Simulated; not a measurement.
### Question
Li (bcc (W type), Im-3m) is relaxed with the unnamed program at the PBE+D3(BJ) level (PAW). What lattice parameters of the conventional cell result?

### Answer
a = 3.322 Å.

Measured, for comparison: a (Å) 3.449 [static lattice; 0 K; as given in Gábor I. Csonka, John P. Perdew, Adrienn Ruzsinszky et al., Physical Review B (2009), arXiv:0903.4037] against 3.322. The calculation is for a static lattice.

The PBE+D3(BJ) relaxation kept the symmetry of its start. The pairwise dispersion correction was not fitted to metals.

Potentials: the later of the program's two PAW sets.
